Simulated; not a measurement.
In the unnamed program at the r²SCAN level (PAW), GePt in the orthorhombic phase (Pnma; Pt on 4c, Ge on 4c) relaxes to a = 5.775 Å, b = 3.720 Å, c = 6.110 Å. Against the elements it lies at -0.47 eV/atom, with no fitted shifts.

Electronic character: metallic (no gap). Gap from r²SCAN with spin–orbit coupling: none (metallic).

The bulk modulus is 158 GPa. Bader charges are Pt -0.63, Ge +0.63 e.

Measured, for comparison: ΔH_f (eV/atom) -0.47 [room temperature; 298 K; as given in Amanda Wang, Ryan Kingsbury, Matthew McDermott et al., Scientific Reports (2021), doi:10.1038/s41598-021-94550-5] against -0.47. The calculation is for a static lattice.

The cell was relaxed with r²SCAN under the symmetry of its start. No spin polarisation was allowed. The references are the lowest solids computed at this level, not always the standard phases. Spin–orbit coupling is left out wherever it is not named.

Potentials: the later of the program's two PAW sets.
